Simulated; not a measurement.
In plane-wave PAW PBE, TiRu in the CsCl type structure (Pm-3m) relaxes to a = 3.081 Å. Against the elements it lies at -0.75 eV/atom, with no fitted shifts.

Electronic character: metallic (no gap).

Measured, for comparison: ΔH_f (eV/atom) -0.80 [room temperature; 298 K; as given in Amanda Wang, Ryan Kingsbury, Matthew McDermott et al., Scientific Reports (2021), doi:10.1038/s41598-021-94550-5] against -0.75. The calculation is for a static lattice.

The first step of the workflow began from a Materials Project structure, measured or hypothetical; the Crystallography Open Database files this formula in space group No. 221, but the cells were not matched. Its standing as an ambient phase is unchecked. Symmetry was held in the PBE relaxation; whether a distortion lowers the energy is not shown. The run is not spin-polarised. The references are the lowest solids computed at this level, not always the standard phases. Spin–orbit coupling is left out wherever it is not named.

Potentials: the later of the program's two PAW sets.
